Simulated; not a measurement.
Data sheet: RhPb (DFT)

RhPb:
```yaml
crystal:
  lattice:
    - [5.66212, 0.00000, 0.00000]
    - [-2.83106, 4.90354, 0.00000]
    - [0.00000, 0.00000, 4.44380]
  atoms:
    - { symbol: Rh, position: [0.00000, 0.50000, 0.00000] }
    - { symbol: Rh, position: [0.50000, 0.00000, 0.00000] }
    - { symbol: Rh, position: [0.50000, 0.50000, 0.00000] }
    - { symbol: Pb, position: [0.66667, 0.33333, 0.50000] }
    - { symbol: Pb, position: [0.33333, 0.66667, 0.50000] }
    - { symbol: Pb, position: [0.00000, 0.00000, 0.00000] }
```

Space group P6/mmm (No. 191); conventional cell a = b = 5.662 Å, c = 4.444 Å, α = β = 90.00°, γ = 120.00°.

Method: PBEsol in a plane-wave PAW code. Geometry: relaxed at this level of theory. Other levels are named where they apply.

### Cell and energy

- Volume per atom: 20.56 Å³
- Density: 12.52 g/cm³
- Formation energy from the elements (no fitted shifts): -0.070 eV/atom

### Electronic structure

* **Electronic character**: metallic (no gap)
* **Density of states at the Fermi level**: 0.35 states/eV per atom (mean over ±0.08 eV)

### Mechanics

Bulk modulus (Birch–Murnaghan fit): 1290 kbar
Pressure derivative B′: 5.3
Elastic constants (relaxed ions, GPa): C11 = 216, C12 = 98.9, C13 = 75.8, C33 = 231, C44 = 51.4
Mechanical stability: stable (all eigenvalues of C positive)
Hill bulk and shear moduli: 129 and 58.9 GPa
Young's modulus: 153 GPa
Poisson's ratio: 0.30
Debye temperature from the elastic constants: 263 K

### Phonons

* **Highest zone-centre frequency**: 223 cm⁻¹
* **Zone-centre stability**: unstable, softest mode 74i cm⁻¹

Measured values beside these (the calculation is for a static lattice, so differences also hold thermal and zero-point effects unless the basis says static lattice):

```tsv
quantity	measured	PBEsol	basis and source
ΔH_f (eV/atom)	-0.17	-0.07	room temperature; 298 K; as given in Amanda Wang, Ryan Kingsbury, Matthew McDermott et al., Scientific Reports (2021), doi:10.1038/s41598-021-94550-5
```

The workflow started from a Materials Project entry (that database holds measured and hypothetical structures alike); the Crystallography Open Database files this formula in space group No. 191, but the cells were not matched. Whether it is the stable phase at ambient conditions was not checked. Symmetry was held in the PBEsol relaxation. The run is not spin-polarised. As this level gives no gap, shear constants depend on the k-mesh and smearing (Fermi–Dirac, 0.1 eV here). As this level gives no gap, phonon frequencies hold no LO–TO term and depend on the k-mesh and smearing (Fermi–Dirac, 0.1 eV here). Axis ratios of metals converge slowly with the k-mesh, so a and c are less sure than the volume. The references are the lowest solids computed at this level, not always the standard phases. Spin–orbit coupling is left out wherever it is not named.

Potentials: the later of the program's two PAW sets.
